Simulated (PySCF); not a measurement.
H₃Si, charge -1, singlet, at the geometry of the source list (in this run its highest filled SCF level lies above zero, so its values depend strongly on the basis, on diffuse functions most of all); BLYP-D3BJ/STO-3G (PySCF).

PySCF was given this input:
```python
from pyscf import gto, scf, dft

mol = gto.M(
    atom='''
Si    0.21403400    0.21403400    0.21403400
H    -0.64210100   -0.64210100    1.07016900
H    -0.64210100    1.07016900   -0.64210100
H     1.07016900   -0.64210100   -0.64210100
''',
    basis='sto-3g',
    charge=-1,
    verbose=4,
)

mf = dft.RKS(mol)
mf.xc = 'blyp'
mf.disp = 'd3bj'
mf.kernel()
```

What the program printed (banner, timings and long lists left out):

```
PySCF version 2.14.0

[INPUT] verbose = 4
[INPUT] num. atoms = 4
[INPUT] num. electrons = 18
[INPUT] charge = -1
[INPUT] spin (= nelec alpha-beta = 2S) = 0
[INPUT] symmetry False subgroup None
[INPUT] Mole.unit = angstrom
[INPUT] Symbol           X                Y                Z      unit          X                Y                Z       unit  Magmom
[INPUT]  1 Si     0.214034000000   0.214034000000   0.214034000000 AA    0.404465641345   0.404465641345   0.404465641345 Bohr   0.0
[INPUT]  2 H     -0.642101000000  -0.642101000000   1.070169000000 AA   -1.213395034309  -1.213395034309   2.022326317000 Bohr   0.0
[INPUT]  3 H     -0.642101000000   1.070169000000  -0.642101000000 AA   -1.213395034309   2.022326317000  -1.213395034309 Bohr   0.0
[INPUT]  4 H      1.070169000000  -0.642101000000  -0.642101000000 AA    2.022326317000  -1.213395034309  -1.213395034309 Bohr   0.0

nuclear repulsion = 15.643727459724
number of shells = 8
number of NR pGTOs = 36
number of NR cGTOs = 12
basis = sto-3g
ecp = {}

******** <class 'pyscf.dft.rks.RKS'> ********
method = RKS
initial guess = minao
damping factor = 0
level_shift factor = 0
DIIS = <class 'pyscf.scf.diis.CDIIS'>
diis_start_cycle = 1
diis_space = 8
diis_damp = 0
SCF conv_tol = 1e-09
SCF conv_tol_grad = None
SCF max_cycles = 50
direct_scf = True
direct_scf_tol = 1e-13
XC library pyscf.dft.libxc version 7.1.2
    S. Lehtola, C. Steigemann, M. J. T. Oliveira, and M. A. L. Marques,  SoftwareX 7, 1–5 (2018)
XC functionals = blyp
    A. D. Becke,  Phys. Rev. A 38, 3098 (1988)
    C. Lee, W. Yang, and R. G. Parr,  Phys. Rev. B 37, 785 (1988)
    B. Miehlich, A. Savin, H. Stoll, and H. Preuss,  Chem. Phys. Lett. 157, 200 (1989)
radial grids:
    Treutler-Ahlrichs [JCP 102, 346 (1995); DOI:10.1063/1.469408] (M4) radial grids

becke partition: Becke, JCP 88, 2547 (1988); DOI:10.1063/1.454033
pruning grids: <function nwchem_prune>
grids dens level: 3
symmetrized grids: False
atomic radii adjust function: <function treutler_atomic_radii_adjust>
small_rho_cutoff = 0
Set gradient conv threshold to 3.16228e-05
Initial guess from minao.
tot grids = 48608
Calc dispersion correction with DFTD3.
Parameters: xc=blyp, version=d3bj, atm=False
init E= -287.475583901227
  HOMO = -0.103116129362778  LUMO = 0.214352306984114  gap/eV = 8.63876
cycle= 1 E= -287.624929995039  delta_E= -0.149  |g|= 0.0881  |ddm|= 2.24
  HOMO = 0.379688833035386  LUMO = 0.615869525926426  gap/eV = 6.42680
cycle= 2 E= -287.626970828492  delta_E= -0.00204  |g|= 0.0649  |ddm|= 0.287
  HOMO = 0.364056812601695  LUMO = 0.613119078455199  gap/eV = 6.77733
cycle= 3 E= -287.628820866122  delta_E= -0.00185  |g|= 0.00558  |ddm|= 0.151
  HOMO = 0.363915425323206  LUMO = 0.614442314741652  gap/eV = 6.81718
cycle= 4 E= -287.628836851126  delta_E= -1.6e-05  |g|= 3.59e-05  |ddm|= 0.0167
  HOMO = 0.363905321149006  LUMO = 0.614425580972435  gap/eV = 6.81700
cycle= 5 E= -287.628836851682  delta_E= -5.56e-10  |g|= 3.88e-06  |ddm|= 8.6e-05
  HOMO = 0.363906337661472  LUMO = 0.614425278246964  gap/eV = 6.81697
Extra cycle  E= -287.628836851684  delta_E= -2.05e-12  |g|= 3.51e-06  |ddm|= 1.74e-05
converged SCF energy = -287.628836851684
```
